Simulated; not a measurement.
# AlPH (doublet): one geometry, many settings at a displaced geometry (v1)

What do other methods and options give for AlPH (doublet) at this geometry, and how long do they take?

Method: the settings change from run to run; program: unnamed code, Gaussian basis.

27 further runs of the same task are left out: 8 for a known fault of the program, 5 that didn't finish, 14 set aside as unsound or not needed.

### Step 1. What is computed

The geometry is a PBE0/def2-TZVP stationary point (not a proven minimum) with its atoms shifted at random (size 0.040 Å).

3 atoms, charge 0, spin multiplicity 2.

Atoms are counted from 1 here; the program's logs count them from 0.

Bond lengths: Al1–P2 2.155 Å, Al1–H3 1.529 Å. Angles: P2–Al1–H3 177.9°.

Coordinates:

```xyz
3
AlHP
Al   -0.01543   -0.00901    0.20924
P    -0.01627   -0.02515   -1.94611
H     0.03170    0.03416    1.73687
```

### Step 2. FCI/STO-3G

Input file in.yaml:

```yaml
crystal:
  periodic: [false, false, false]
  atoms:
    - {symbol: Al, position_ang: [-0.015433, -0.009008, 0.209240]}
    - {symbol: P, position_ang: [-0.016266, -0.025151, -1.946113]}
    - {symbol: H, position_ang: [0.031698, 0.034159, 1.736873]}
basis:
  gaussian: {orbitals: STO-3G, fitting: {mean_field: def2-universal-jkfit}, point_charges: [{charge: 0.50, position_ang: [3.098, -0.165, -0.513]}]}
magnetization: {spin_polarized: false, initial_magnetization: 1}
hamiltonian: {pseudopotentials: {relativity: scalar}}
correlation: {method: fci, electrons: outside_noble_gas}
accuracy: high
output: {forces: true}
```

Started as:

```
$ dft run in.yaml --threads 1 --pin off --events-out ev --progress --plain --max-ram 2393MiB
```

Standard output:

```text
Functional definition: HF
  name "HF"
  cite "Fock, Z. Phys. 61, 126 (1930) doi:10.1007/BF01340294"
  parent pbe
  exchange = exact_x
  correlation = 0
274 factors; integrals over basis functions are off by at most 8.1e-3 eV
mean field evaluation 1: about -15707.7755 eV, gradient 2.0e1 eV
mean field evaluation 2: about -15707.6660 eV, gradient 1.9e1 eV
mean field evaluation 4: about -15709.9602 eV, gradient 1.3e0 eV
mean field evaluation 8: about -15709.9793 eV, gradient 8.4e-9 eV
mean field evaluation 16: about -15709.8609 eV, gradient 1.3e-2 eV
mean field -15709.97932773 eV, -577.3310916876 hartree, gradient 8.4e-9 eV, S^2 0.750000; 4 other end points of the search recorded, 0 dependent functions left out
mean field evaluation 32: about -15710.0404 eV, gradient 2.3e-1 eV
mean field evaluation 64: about -15709.9168 eV, gradient 2.7e-4 eV
mean field evaluation 96: about -15709.9481 eV, gradient 3.2e-1 eV
10 core orbitals not correlated: weight in the atoms' cores, before any rotation towards them, 0.999 or more for the frozen orbitals, at most 0.000 for the correlated occupied ones
reference -15709.97932773 eV, -577.3310916876 hartree; 5, 4 occupied and 4, 5 virtual orbitals, 274 factors
state -15712.45243872 eV, -577.4219768401 hartree
the calculation of the forces begins
Total energy: -15712.45243872 eV, -577.4219768401 hartree
Relativity: scalar
Atom 0 at    -0.015433    -0.009008     0.209240 Å, force    -0.175718     0.015280    -1.985481 eV/Å
Atom 1 at    -0.016266    -0.025151    -1.946113 Å, force     0.155545     0.003575     2.363109 eV/Å
Atom 2 at     0.031698     0.034159     1.736873 Å, force    -0.003876    -0.017049    -0.267144 eV/Å
Dipole moment:    -0.067484    -0.002023     0.329725 e Å
```

It took 3.1 s on 1 thread of Intel Xeon at 2.50GHz, shared host.

From the report: 15,876 determinants.

### Step 3. MP2 on ROHF/def2-SVPD

Input file in.yaml:

```yaml
crystal:
  periodic: [false, false, false]
  atoms:
    - {symbol: Al, position_ang: [-0.015433, -0.009008, 0.209240]}
    - {symbol: P, position_ang: [-0.016266, -0.025151, -1.946113]}
    - {symbol: H, position_ang: [0.031698, 0.034159, 1.736873]}
basis:
  gaussian: {orbitals: def2-SVPD, point_charges: [{charge: 1.00, position_ang: [3.920, 0.420, -0.904]}]}
magnetization: {spin_polarized: false, initial_magnetization: 1}
correlation: {method: mp2, electrons: outside_noble_gas}
accuracy: high
```

Same command.

Standard output (excerpt; [...] marks lines left out):

```text
Functional definition: HF
  name "HF"
  cite "Fock, Z. Phys. 61, 126 (1930) doi:10.1007/BF01340294"
  parent pbe
[...]
912 factors; integrals over basis functions are off by at most 3.2e-9 eV
[...]
mean field -15864.59253674 eV, -583.0130223182 hartree, gradient 1.8e-8 eV, S^2 0.750000; 5 other end points of the search recorded, 0 dependent functions left out
[...]
10 core orbitals not correlated: weight in the atoms' cores, before any rotation towards them, 1.000 or more for the frozen orbitals, at most 0.000 for the correlated occupied ones
reference -15864.59253674 eV, -583.0130223182 hartree; 5, 4 occupied and 41, 42 virtual orbitals, 912 factors
second order -4.34114868 eV of doubles, -0.05737144 eV of singles
Total energy: -15868.99105685 eV, -583.1746649509 hartree
```

Wall time 7.5 s (1 thread of Intel Xeon at 2.50GHz, shared host).

### Step 4. MP2 on UHF/STO-3G

Input file in.yaml:

```yaml
crystal:
  periodic: [false, false, false]
  atoms:
    - {symbol: Al, position_ang: [-0.015433, -0.009008, 0.209240]}
    - {symbol: P, position_ang: [-0.016266, -0.025151, -1.946113]}
    - {symbol: H, position_ang: [0.031698, 0.034159, 1.736873]}
basis:
  gaussian: {orbitals: STO-3G}
magnetization: {spin_polarized: true, initial_magnetization: 1}
hamiltonian: {pseudopotentials: {relativity: scalar}}
correlation: {method: mp2, electrons: outside_noble_gas}
```

The command is unchanged.

Standard output (excerpt; [...] marks lines left out):

```text
Functional definition: HF
  name "HF"
  cite "Fock, Z. Phys. 61, 126 (1930) doi:10.1007/BF01340294"
  parent pbe
[...]
199 factors; integrals over basis functions are off by at most 2.2e-5 eV
[...]
mean field -15710.10568850 eV, -577.3357353604 hartree, gradient 1.3e-9 eV, S^2 0.913946; 14 other end points of the search recorded, 0 dependent functions left out
10 core orbitals not correlated: weight in the atoms' cores, before any rotation towards them, 0.999 or more for the frozen orbitals, at most 0.000 for the correlated occupied ones
reference -15710.10568850 eV, -577.3357353604 hartree; 5, 4 occupied and 4, 5 virtual orbitals, 199 factors
second order -1.56072426 eV of doubles, -0.00000000 eV of singles
Total energy: -15711.66641277 eV, -577.3930909192 hartree
Relativity: scalar
```

Wall time 2.6 s (1 thread of Intel Xeon at 2.50GHz, shared host).

From the report: ⟨S²⟩ of the determinant 0.914 (pure doublet: 0.75).

### Step 5. CCSDT on ROHF/cc-pVDZ

Input file in.yaml:

```yaml
crystal:
  periodic: [false, false, false]
  atoms:
    - {symbol: Al, position_ang: [-0.015433, -0.009008, 0.209240]}
    - {symbol: P, position_ang: [-0.016266, -0.025151, -1.946113]}
    - {symbol: H, position_ang: [0.031698, 0.034159, 1.736873]}
basis:
  gaussian: {orbitals: cc-pVDZ, fitting: {mean_field: def2-universal-jkfit}}
magnetization: {spin_polarized: false, initial_magnetization: 1}
correlation: {method: ccsdt, electrons: outside_noble_gas, diis_vectors: 12}
accuracy: high
scf: {lower_state_search: full}
```

Same command.

Standard output (excerpt; [...] marks lines left out):

```text
Functional definition: HF
  name "HF"
  cite "Fock, Z. Phys. 61, 126 (1930) doi:10.1007/BF01340294"
  parent pbe
[...]
274 factors; integrals over basis functions are off by at most 3.6e-1 eV
[...]
mean field -15869.11954993 eV, -583.1793869842 hartree, gradient 1.8e-11 eV, S^2 0.750000; 15 other end points of the search recorded, 0 dependent functions left out
[...]
determinant -15869.11954993 eV, -583.1793869842 hartree, with singles and doubles -15874.06315018 eV, -583.3610609427 hartree
determinant -15869.11950949 eV, -583.1793854980 hartree, with singles and doubles -15874.06307044 eV, -583.3610580122 hartree
determinant -15867.07180877 eV, -583.1041338846 hartree, with singles and doubles -15872.29005315 eV, -583.2959008288 hartree
determinant -15869.11954993 eV, -583.1793869842 hartree, with singles and doubles -15874.06394873 eV, -583.3610902887 hartree
determinant -15869.11950949 eV, -583.1793854980 hartree, with singles and doubles -15874.06385553 eV, -583.3610868637 hartree
10 core orbitals not correlated: weight in the atoms' cores, before any rotation towards them, 1.000 or more for the frozen orbitals, at most 0.000 for the correlated occupied ones
reference -15869.11954993 eV, -583.1793869842 hartree; 5, 4 occupied and 26, 27 virtual orbitals, 274 factors
second order -4.12162997 eV of doubles, -0.05122969 eV of singles
cycle   1  -4.67976897 eV  change   -5.1e-1 eV  update   9.6e-2
[...]
cycle  33  -5.20051694 eV  change  -8.9e-11 eV  update  8.4e-10
Total energy: -15874.32006687 eV, -583.3705024568 hartree
```

Run time: 28 s. Hardware: 1 thread of Intel Xeon at 2.50GHz, shared host.

From the report: correlation -5.2005 eV; T1 0.031; largest double amplitude 0.11.

### Step 6. BCCD on ROHF/cc-pVDZ

Changes to in.yaml since step 5:

```diff
@@ -9,4 +9,3 @@
 magnetization: {spin_polarized: false, initial_magnetization: 1}
-correlation: {method: ccsdt, electrons: outside_noble_gas, diis_vectors: 12}
-accuracy: high
-scf: {lower_state_search: full}
+correlation: {method: bccd, electrons: valence}
+output: {forces: true}
```

Same command.

Standard output (excerpt; [...] marks lines left out):

```text
Functional definition: HF
  name "HF"
  cite "Fock, Z. Phys. 61, 126 (1930) doi:10.1007/BF01340294"
  parent pbe
[...]
274 factors; integrals over basis functions are off by at most 3.6e-1 eV
[...]
mean field -15869.11954988 eV, -583.1793869825 hartree, gradient 7.6e-11 eV, S^2 0.750000; 9 other end points of the search recorded, 0 dependent functions left out
[...]
determinant -15869.11954988 eV, -583.1793869825 hartree, with singles and doubles -15874.06315017 eV, -583.3610609423 hartree
determinant -15869.11950944 eV, -583.1793854963 hartree, with singles and doubles -15874.06307033 eV, -583.3610580082 hartree
determinant -15867.07180872 eV, -583.1041338830 hartree, with singles and doubles -15872.29005314 eV, -583.2959008282 hartree
determinant -15869.11954988 eV, -583.1793869825 hartree, with singles and doubles -15874.06394867 eV, -583.3610902868 hartree
determinant -15869.11950944 eV, -583.1793854963 hartree, with singles and doubles -15874.06385552 eV, -583.3610868634 hartree
10 core orbitals not correlated: weight in the atoms' cores, before any rotation towards them, 1.000 or more for the frozen orbitals, at most 0.000 for the correlated occupied ones
reference -15869.11954988 eV, -583.1793869825 hartree; 5, 4 occupied and 26, 27 virtual orbitals, 274 factors
second order -4.12162997 eV of doubles, -0.05122969 eV of singles
cycle   1  -4.93101479 eV  change    1.3e-2 eV  update   1.8e-2
[...]
cycle   8  -4.93089546 eV  change   8.6e-11 eV  update  5.1e-10
[...]
Total energy: -15874.05044534 eV, -583.3605940483 hartree
Atom 0 at    -0.015433    -0.009008     0.209240 Å, force     0.009339     0.003299    -0.424427 eV/Å
Atom 1 at    -0.016266    -0.025151    -1.946113 Å, force    -0.014294    -0.012512    -0.383083 eV/Å
Atom 2 at     0.031698     0.034159     1.736873 Å, force     0.004955     0.009213     0.807510 eV/Å
Dipole moment:    -0.002224     0.002416     0.544065 e Å
```

Run time: 21 s. Hardware: 1 thread of Intel Xeon at 2.50GHz, shared host.

From the report: correlation -4.9309 eV; largest double amplitude 0.09.

### Step 7. BCCD(T) on ROHF/STO-3G

Changes to in.yaml since step 6:

```diff
@@ -7,5 +7,6 @@
 basis:
-  gaussian: {orbitals: cc-pVDZ, fitting: {mean_field: def2-universal-jkfit}}
+  gaussian: {orbitals: STO-3G}
 magnetization: {spin_polarized: false, initial_magnetization: 1}
-correlation: {method: bccd, electrons: valence}
+correlation: {method: bccd_t, electrons: valence}
+scf: {omitted_lower_state_checks: [cluster_reference]}
 output: {forces: true}
```

Launched as before.

Standard output (excerpt; [...] marks lines left out):

```text
Functional definition: HF
  name "HF"
  cite "Fock, Z. Phys. 61, 126 (1930) doi:10.1007/BF01340294"
  parent pbe
[...]
199 factors; integrals over basis functions are off by at most 2.2e-5 eV
[...]
mean field -15683.77299552 eV, -576.3680267422 hartree, gradient 5.9e-10 eV, S^2 0.750000; 6 other end points of the search recorded, 0 dependent functions left out
10 core orbitals not correlated: weight in the atoms' cores, before any rotation towards them, 0.999 or more for the frozen orbitals, at most 0.000 for the correlated occupied ones
reference -15683.77299552 eV, -576.3680267422 hartree; 5, 4 occupied and 4, 5 virtual orbitals, 199 factors
second order -1.63989000 eV of doubles, -0.00845589 eV of singles
cycle   1  -1.86756202 eV  change   -2.2e-1 eV  update   1.3e-1
[...]
cycle   9  -2.21215773 eV  change   3.7e-10 eV  update  7.5e-10
perturbative correction -0.17694848 eV, -0.0065027367 hartree
[...]
Total energy: -15686.16210173 eV, -576.4558247758 hartree
Atom 0 at    -0.015433    -0.009008     0.209240 Å, force    -0.004477    -0.019162    -2.229400 eV/Å
Atom 1 at    -0.016266    -0.025151    -1.946113 Å, force     0.005678     0.021821     2.484060 eV/Å
Atom 2 at     0.031698     0.034159     1.736873 Å, force    -0.001200    -0.002659    -0.254660 eV/Å
Dipole moment:    -0.002682     0.000771     0.359801 e Å
Checks for a lower state left out: cluster_reference
```

It took 3.6 s on 1 thread of Intel Xeon at 2.50GHz, shared host.

From the report: correlation -2.3891 eV; largest double amplitude 0.13.

### Step 8. CCSDT(Q)/B on UHF/6-31G

Input file in.yaml:

```yaml
crystal:
  periodic: [false, false, false]
  atoms:
    - {symbol: Al, position_ang: [-0.015433, -0.009008, 0.209240]}
    - {symbol: P, position_ang: [-0.016266, -0.025151, -1.946113]}
    - {symbol: H, position_ang: [0.031698, 0.034159, 1.736873]}
basis:
  gaussian: {orbitals: 6-31G}
magnetization: {spin_polarized: true, initial_magnetization: 1}
correlation: {method: ccsdt_q_b, electrons: outside_noble_gas}
```

Same command.

Standard output (excerpt; [...] marks lines left out):

```text
Functional definition: HF
  name "HF"
  cite "Fock, Z. Phys. 61, 126 (1930) doi:10.1007/BF01340294"
  parent pbe
[...]
548 factors; integrals over basis functions are off by at most 5.1e-8 eV
[...]
mean field -15867.21076843 eV, -583.1092405581 hartree, gradient 2.3e-6 eV, S^2 0.939142; 18 other end points of the search recorded, 0 dependent functions left out
determinant -15867.21076843 eV, -583.1092405581 hartree, with singles and doubles -15869.77988625 eV, -583.2036538965 hartree
determinant -15867.20991979 eV, -583.1092093710 hartree, with singles and doubles -15869.77973593 eV, -583.2036483724 hartree
determinant -15865.42411109 eV, -583.0435821117 hartree, with singles and doubles -15868.22415466 eV, -583.1464818150 hartree
determinant -15864.97807123 eV, -583.0271904493 hartree, with singles and doubles -15866.84236086 eV, -583.0957018295 hartree
[...]
determinant -15863.82908015 eV, -582.9849658060 hartree, with singles and doubles -15866.80506750 eV, -583.0943313239 hartree
determinant -15867.21076843 eV, -583.1092405581 hartree, with singles and doubles -15869.78470293 eV, -583.2038309061 hartree
determinant -15867.20991979 eV, -583.1092093710 hartree, with singles and doubles -15869.78451143 eV, -583.2038238687 hartree
10 core orbitals not correlated: weight in the atoms' cores, before any rotation towards them, 1.000 or more for the frozen orbitals, at most 0.000 for the correlated occupied ones
reference -15867.21076843 eV, -583.1092405581 hartree; 5, 4 occupied and 13, 14 virtual orbitals, 548 factors
second order -1.92486789 eV of doubles, -0.00000000 eV of singles
cycle   1  -2.24046884 eV  change   -3.2e-1 eV  update   9.5e-2
[...]
cycle  20  -2.69941520 eV  change    1.7e-7 eV  update   4.7e-7
perturbative correction -0.00453805 eV, -0.0001667704 hartree
Total energy: -15869.91472169 eV, -583.2086090075 hartree
```

Run time: 17 s. Hardware: 1 thread of Intel Xeon at 2.50GHz, shared host.

From the report: ⟨S²⟩ of the determinant 0.939 (pure doublet: 0.75); correlation -2.7040 eV; T1 0.058; largest double amplitude 0.14.

### Step 9. CCSDT(Q)/B on UHF/6-31G*

Changes to in.yaml since step 8:

```diff
@@ -7,4 +7,5 @@
 basis:
-  gaussian: {orbitals: 6-31G}
+  gaussian: {orbitals: "6-31G*"}
 magnetization: {spin_polarized: true, initial_magnetization: 1}
 correlation: {method: ccsdt_q_b, electrons: outside_noble_gas}
+scf: {lower_state_search: light}
```

The command is unchanged.

Standard output (excerpt; [...] marks lines left out):

```text
Functional definition: HF
  name "HF"
  cite "Fock, Z. Phys. 61, 126 (1930) doi:10.1007/BF01340294"
  parent pbe
[...]
638 factors; integrals over basis functions are off by at most 1.3e-7 eV
[...]
mean field -15868.21967600 eV, -583.1463172274 hartree, gradient 4.9e-11 eV, S^2 0.828310; 23 other end points of the search recorded, 0 dependent functions left out
determinant -15868.21967600 eV, -583.1463172274 hartree, with singles and doubles -15872.60682624 eV, -583.3075420248 hartree
determinant -15868.21921329 eV, -583.1463002230 hartree, with singles and doubles -15872.60674040 eV, -583.3075388703 hartree
determinant -15866.29965471 eV, -583.0757577463 hartree, with singles and doubles -15870.86292552 eV, -583.2434548557 hartree
determinant -15866.09703086 eV, -583.0683114572 hartree, with singles and doubles -15869.87594541 eV, -583.2071840055 hartree
[...]
determinant -15864.80095107 eV, -583.0206814035 hartree, with singles and doubles -15868.75849745 eV, -583.1661185506 hartree
determinant -15868.21967600 eV, -583.1463172274 hartree, with singles and doubles -15872.61002605 eV, -583.3076596158 hartree
determinant -15868.21921329 eV, -583.1463002230 hartree, with singles and doubles -15872.60987193 eV, -583.3076539519 hartree
10 core orbitals not correlated: weight in the atoms' cores, before any rotation towards them, 1.000 or more for the frozen orbitals, at most 0.000 for the correlated occupied ones
reference -15868.21967600 eV, -583.1463172274 hartree; 5, 4 occupied and 25, 26 virtual orbitals, 638 factors
second order -3.61647231 eV of doubles, -0.00000000 eV of singles
cycle   1  -4.09069015 eV  change   -4.7e-1 eV  update   9.7e-2
[...]
cycle  21  -4.63703671 eV  change    3.1e-7 eV  update   7.2e-7
perturbative correction -0.01305989 eV, -0.0004799420 hartree
Total energy: -15872.86977259 eV, -583.3172051253 hartree
```

Wall time 57 s (1 thread of Intel Xeon at 2.50GHz, shared host); peak memory 0.25 GiB.

From the report: ⟨S²⟩ of the determinant 0.828 (pure doublet: 0.75); correlation -4.6501 eV; T1 0.040; largest double amplitude 0.12.

### Step 10. CCSD(T) on UHF/cc-pVDZ

Changes to in.yaml since step 9:

```diff
@@ -7,5 +7,5 @@
 basis:
-  gaussian: {orbitals: "6-31G*"}
+  gaussian: {orbitals: cc-pVDZ}
 magnetization: {spin_polarized: true, initial_magnetization: 1}
-correlation: {method: ccsdt_q_b, electrons: outside_noble_gas}
-scf: {lower_state_search: light}
+correlation: {method: ccsd_t, electrons: all}
+accuracy: high
```

Launched as before.

Standard output (excerpt; [...] marks lines left out):

```text
Functional definition: HF
  name "HF"
  cite "Fock, Z. Phys. 61, 126 (1930) doi:10.1007/BF01340294"
  parent pbe
[...]
798 factors; integrals over basis functions are off by at most 3.2e-9 eV
[...]
mean field -15869.21468541 eV, -583.1828831488 hartree, gradient 2.0e-10 eV, S^2 0.812567; 24 other end points of the search recorded, 0 dependent functions left out
determinant -15869.21468541 eV, -583.1828831488 hartree, with singles and doubles -15874.36658085 eV, -583.3722118142 hartree
determinant -15869.21435658 eV, -583.1828710647 hartree, with singles and doubles -15874.36653127 eV, -583.3722099920 hartree
determinant -15867.25046733 eV, -583.1106994657 hartree, with singles and doubles -15872.58894261 eV, -583.3068848137 hartree
determinant -15867.07367807 eV, -583.1042025801 hartree, with singles and doubles -15871.57196151 eV, -583.2695114477 hartree
[...]
determinant -15865.89971214 eV, -583.0610601282 hartree, with singles and doubles -15871.31447200 eV, -583.2600488827 hartree
determinant -15865.89138078 eV, -583.0607539561 hartree, with singles and doubles -15871.30628935 eV, -583.2597481760 hartree
determinant -15865.72985396 eV, -583.0548179550 hartree, with singles and doubles -15870.44568375 eV, -583.2281215033 hartree
determinant -15869.21468541 eV, -583.1828831488 hartree, with singles and doubles -15874.36873414 eV, -583.3722909461 hartree
determinant -15869.21435658 eV, -583.1828710647 hartree, with singles and doubles -15874.36862934 eV, -583.3722870946 hartree
reference -15869.21468541 eV, -583.1828831488 hartree; 15, 14 occupied and 26, 27 virtual orbitals, 798 factors
second order -4.36523329 eV of doubles, -0.00000000 eV of singles
cycle   1  -5.15404911 eV  change   -3.8e-7 eV  update   2.6e-6
[...]
cycle  14  -5.15404737 eV  change   7.3e-11 eV  update   2.2e-9
perturbative correction -0.21936063 eV, -0.0080613546 hartree
Total energy: -15874.58809342 eV, -583.3803522508 hartree
```

Run time: 78 s. Hardware: 1 thread of Intel Xeon at 2.50GHz, shared host.

From the report: ⟨S²⟩ of the determinant 0.813 (pure doublet: 0.75); correlation -5.3734 eV; T1 0.018; largest double amplitude 0.09.

### Step 11. The runs in one table

Where basis and cores are those of an earlier UCCSDT(Q)/cc-pVDZ run (-15874.3410 eV), and the state is the same kind, the miss against it is given.

```csv
level,correlated,functions,energy (eV),from UCCSDT(Q) (meV),time
"FCI/STO-3G (beside a point charge, relativity set)",outside noble gas,19,-15712.4524,,3.1 s
MP2 on ROHF/def2-SVPD (beside a point charge),outside noble gas,56,-15868.9911,,7.5 s
MP2 on UHF/STO-3G (relativity set),outside noble gas,19,-15711.6664,,2.6 s
CCSDT on ROHF/cc-pVDZ,outside noble gas,41,-15874.3201,20.9,28 s
BCCD on ROHF/cc-pVDZ,valence,41,-15874.0504,290.5,21 s
BCCD(T) on ROHF/STO-3G,valence,19,-15686.1621,,3.6 s
CCSDT(Q)/B on UHF/6-31G,outside noble gas,28,-15869.9147,,17 s
CCSDT(Q)/B on UHF/6-31G*,outside noble gas,40,-15872.8698,,57 s
CCSD(T) on UHF/cc-pVDZ,all,41,-15874.5881,,78 s
```

### Step 12. What came out

| quantity | value |
| --- | --- |
| runs | 9 |
| quickest | MP2 on UHF/STO-3G (relativity set), 2.6 s |
| slowest | CCSD(T) on UHF/cc-pVDZ, 78 s |

In words: Total energies in different bases, with other cores or another treatment of relativity can't be set against each other. CCSD(T) on UHF/cc-pVDZ took 30 times as long as MP2 on UHF/STO-3G (relativity set); the jobs differ in more than the method. Among the correlated runs with a miss given, it spans +21 to +291 meV.
